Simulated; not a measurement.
Spinel ZnGa₂O₄

Calculation: PBEsol (PAW).

Numerical settings: plane-wave cutoff 500 eV, 8×8×8 k mesh, gaussian smearing 0.02 eV, scalar-relativistic PAW data made under PBE.

Cell: relaxed at this level.

```
Quantity                                           Value
---------------------------  ---------------------------
equilibrium volume per atom                10.36 Å³/atom
lattice parameter a                              8.340 Å
band gap                     2.51 eV (on the SCF k mesh)
```

Measured, for comparison: equilibrium volume per atom 10.34 Å³/atom, lattice constant a 8.336 Å (temperature not stated, no zero-point or thermal correction; as tabulated in Errandonea et al. (2009), arXiv:1005.0264). Computed (rounded) less measured: equilibrium volume per atom +0.2 %, lattice constant a 0.0 %.

Spin–orbit coupling is not included.

The computed numbers hold no vibrational or temperature effects.
